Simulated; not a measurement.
## Antifluorite Mg2Si

Level of theory: r²SCANh (PAW).

Run with plane-wave cutoff 520 eV, 8×8×8 k mesh, Fermi–Dirac smearing 0.01 eV, scalar-relativistic PAW data made under PBE.

Cell (relaxed at this level):

```xyz
3
Lattice="0.0000 3.1660 3.1660 3.1660 0.0000 3.1660 3.1660 3.1660 0.0000" Properties=species:S:1:pos:R:3 pbc="T T T"
Mg     1.5830     1.5830     1.5830
Mg     4.7490     4.7490     4.7490
Si     0.0000     0.0000     0.0000
```

For antifluorite Mg2Si, the bulk modulus is 59.0 GPa and the band gap is 0.77 eV (on the SCF k mesh) (indirect). The smallest direct gap on the k points sampled is 2.89 eV and the pressure derivative B′ of the bulk modulus comes out as 3.9.

Measured, for comparison: band gap 0.77 eV (temperature not stated, no zero-point or thermal correction, indirect, Γ–X; as tabulated in Ryu et al. (2019), arXiv:1905.06140); bulk modulus 55 GPa (temperature not stated, no zero-point or thermal correction, our sources range from 47.0 to 55.0; as tabulated in Råsander and Moram (2015), arXiv:1505.02379). Computed (rounded) less measured: bulk modulus not scored (sources differ). A static lattice is as a rule a little smaller and stiffer than an uncorrected measurement, which narrows the difference in the bulk modulus and would widen misses of the other sign.

The program is an electronic-structure code.
